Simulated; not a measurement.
**BH3Cl (doublet): trial inputs and their diagnosis at distance Cl1–H2 along a hydrogen transfer = 1.372 Å**

2 inputs are run for BH3Cl (doublet) as typed; the log has to tell whether the result can be used and what must change.

The runs use an electronic-structure code, Gaussian basis; the settings change from run to run.

12 further runs of the same task are left out: 5 for a known fault of the program, 1 for a mislabelled method, 6 that didn't finish.

## 1. The geometry

The geometry derives from fragments relaxed apart (PBE0/def2-TZVP) and kept rigid, so it is no stationary point. A hydrogen atom is moved between rigid fragments.

5 atoms, charge 0, spin multiplicity 2.

Atoms are counted from 1 here; the program's logs count them from 0.

Bond lengths: Cl1–H2 1.372 Å, B3–H4 1.191 Å, B3–H5 1.191 Å. Angles: H4–B3–H5 129.4°.

## 2. Attempt 1

Input file in.yaml:

```yaml
crystal:
  periodic: [false, false, false]
  atoms:
    - {symbol: Cl, position_ang: [-0.856157, 0.000000, 0.000000]}
    - {symbol: H, position_ang: [0.515843, 0.000000, 0.000000]}
    - {symbol: B, position_ang: [2.245843, 0.000000, 0.000000]}
    - {symbol: H, position_ang: [2.754916, 0.000000, 1.077008]}
    - {symbol: H, position_ang: [2.754916, 0.000000, -1.077008]}
basis:
  gaussian: {orbitals: def2-mTZVP}
magnetization: {spin_polarized: false, initial_magnetization: 1}
correlation: {method: fic_mrcisd_q, electrons: outside_noble_gas, active_space: {window: {electrons: 3, orbitals: 3}, states: [{multiplicity: 2, irrep: E1u, weights: [1]}]}}
```

The run is started by

```bash
> dft run in.yaml --threads 1 --pin off --events-out ev --progress --plain --max-ram 2393MiB
```

Log:

```text
Functional definition: HF
  name "HF"
  cite "Fock, Z. Phys. 61, 126 (1930) doi:10.1007/BF01340294"
  parent pbe
  exchange = exact_x
  correlation = 0
the irreps are read with x along [0.000, 1.000, 0.000], y along [0.000, 0.000, 1.000] and z along [1.000, 0.000, 0.000] of the geometry given
797 factors; integrals over basis functions are off by at most 1.8e-7 eV
mean field evaluation 1: about -13218.9593 eV, gradient 1.4e1 eV
mean field evaluation 2: about -13218.9577 eV, gradient 1.4e1 eV
mean field evaluation 4: about -13220.1289 eV, gradient 1.8e0 eV
mean field evaluation 8: about -13220.1572 eV, gradient 1.2e-1 eV
mean field -13220.15737478 eV, -485.8318225786 hartree, gradient 2.4e-6 eV, S^2 0.750000; 0 other end points of the search recorded, 0 dependent functions left out
reference -13220.15737478 eV, -485.8318225786 hartree; 13, 12 occupied and 37, 38 virtual orbitals, 797 factors
Error: the irrep E1u is not accepted for these orbitals, which take A1, B1, B2, A2, or 1 to 4
```

It took 0.57 s on 1 thread of Intel Xeon Platinum 8375C at 2.90GHz, shared host.

**Diagnosis.** The run stopped with an error. The symmetry label isn't in the molecule's group. Fix: name an irrep that the log lists.

## 3. Attempt 2

Input file in.yaml:

```yaml
crystal:
  periodic: [false, false, false]
  atoms:
    - {symbol: Cl, position_ang: [-0.856157, 0.000000, 0.000000]}
    - {symbol: H, position_ang: [0.515843, 0.000000, 0.000000]}
    - {symbol: B, position_ang: [2.245843, 0.000000, 0.000000]}
    - {symbol: H, position_ang: [2.754916, 0.000000, 1.077008]}
    - {symbol: H, position_ang: [2.754916, 0.000000, -1.077008]}
basis:
  gaussian: {orbitals: STO-3G}
magnetization: {spin_polarized: false, initial_magnetization: 1}
correlation: {method: dmrg, electrons: all}
accuracy: high
output: {forces: true}
```

The command is unchanged.

Log:

```text
Error: YAML parse error: error: line 12 column 23: unknown variant `dmrg`, expected one of mp2, rpa, ccsd, ccsd_t, bccd, bccd_t, ccsdt, ccsdt_q, ccsdt_q_b, ccsdtq, fci, sc_nevpt2, fic_nevpt4_sd, fic_mrcisd_q, fic_mrcisd_q_relaxed
  --> <input>:12:23
   |
10 |   gaussian: {orbitals: STO-3G}
11 | magnetization: {spin_polarized: false, initial_magnetization: 1}
12 | correlation: {method: dmrg, electrons: all}
   |                       ^ unknown variant `dmrg`, expected one of mp2, rpa, ccsd, ccsd_t, bccd, bccd_t, ccsdt, ccsdt_q, ccsdt_q_b, ccsdtq, fci, sc_nevpt2, fic_nevpt4_sd, fic_mrcisd_q, fic_mrcisd_q_relaxed
13 | accuracy: high
14 | output: {forces: true}
   |
```

It took 0.03 s on 1 thread of Intel Xeon Platinum 8375C at 2.90GHz, shared host.

Diagnosis: The run was refused. The method's name isn't one that the program knows. To mend it, name one from the list in the message.

## 4. How the runs ended

```
attempt                     level                ended                                               cause    time
      1  MRCISD+Q(3,3)/def2-mTZVP  stopped by an error    the symmetry label isn't in the molecule's group  0.57 s
      2             'dmrg'/STO-3G              refused  the method's name isn't one that the program knows  0.03 s
```

1 stopped by an error, 1 refused.
